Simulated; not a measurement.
In the unnamed program at the r²SCAN level (PAW), Li in the bcc (W type) structure (Im-3m) relaxes to a = 3.476 Å. Li has 8 nearest neighbours from 3.01 Å (cubic).

Electronic character: metallic (no gap).

An equation-of-state fit gives a bulk modulus of 13.1 GPa. The relaxed-ion elastic constants in GPa are C11 = 14.1, C12 = 12.5, C44 = 11.0.

Measured, for comparison: a (Å) 3.449 [static lattice; 0 K; as given in Gábor I. Csonka, John P. Perdew, Adrienn Ruzsinszky et al., Physical Review B (2009), arXiv:0903.4037] against 3.476; B₀ (GPa) 13.8 [static lattice; 0 K; as given in H. Levämäki, M. P. J. Punkkinen, K. Kokko et al., Physical Review B (2014), arXiv:1402.3671] against 13.1; C11 (GPa) 14.7 [temperature not stated; as given in arXiv:1601.06701] against 14.1. The calculation is for a static lattice.

Symmetry was held in the r²SCAN relaxation. As this level gives no gap, shear constants depend on the k-mesh and smearing (Fermi–Dirac, 0.1 eV here).

Potentials: the earlier of the program's two PAW sets. The files were generated under PBE; for other functionals the program regenerates the frozen cores, and for LDA and PBEsol the local potential too.
